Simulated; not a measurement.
ScAl3 (Cu3Au type, Pm-3m), DFT-r²SCAN with PAW potentials, all energies at zero smearing, with the estimated change up to a 700 eV cutoff added, with one set of potentials and settings (totals compare only within such a set). Cell of 4 atoms (3 Al, 1 Sc): -3763.771 eV.

```json
[
 {"element": "Al", "reference phase": "Fm-3m, 1 atoms in the cell", "E (eV/atom)": "-540.4083"},
 {"element": "Sc", "reference phase": "P6_3/mmc, 2 atoms in the cell", "E (eV/atom)": "-2140.5738"}
]
```

Formation energy per atom, worked out: (-3763.771 − 3×(-540.4083) − 1×(-2140.5738))/4 = -0.493 eV/atom (-48 kJ per mol of atoms), at 0 K, without zero-point energy or fitted corrections.

Measured, for comparison: ΔH_f (eV/atom) -0.45 [room temperature; 298 K; as given in Amanda Wang, Ryan Kingsbury, Matthew McDermott et al., Scientific Reports (2021), doi:10.1038/s41598-021-94550-5] against -0.49. The calculation is for a static lattice.

The cell was relaxed with r²SCAN under the symmetry of its start. The run is not spin-polarised. The references are the lowest solids computed at this level, not always the standard phases.

Potentials: the later of the program's two PAW sets.
